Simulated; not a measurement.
According to plane-wave PAW PBE, LaSe in the rock salt structure (Fm-3m) relaxes to a = 6.106 Å. Se has 6 nearest neighbours from 3.05 Å (octahedral); La has 6 nearest neighbours from 3.05 Å (octahedral). Its formation energy from the elements is -1.99 eV/atom, with no fitted shifts.

Electronic character: metallic (no gap).

An equation-of-state fit gives a bulk modulus of 68.6 GPa.

Measured, for comparison: ΔH_f (eV/atom) -2.10 [room temperature; 298 K; as given in Amanda Wang, Ryan Kingsbury, Matthew McDermott et al., Scientific Reports (2021), doi:10.1038/s41598-021-94550-5] against -1.99. The calculation is for a static lattice.

The workflow started from an entry of the Crystallography Open Database (COD). Whether it is the stable phase at ambient conditions was not checked. The PBE relaxation kept the symmetry of its start; whether a distortion lowers the energy is not shown. With an odd number of electrons in the cell and no spin polarisation, the count alone makes it a metal. The references are the lowest solids computed at this level, not always the standard phases. Spin–orbit coupling is left out wherever it is not named.

Potentials: the later of the program's two PAW sets.
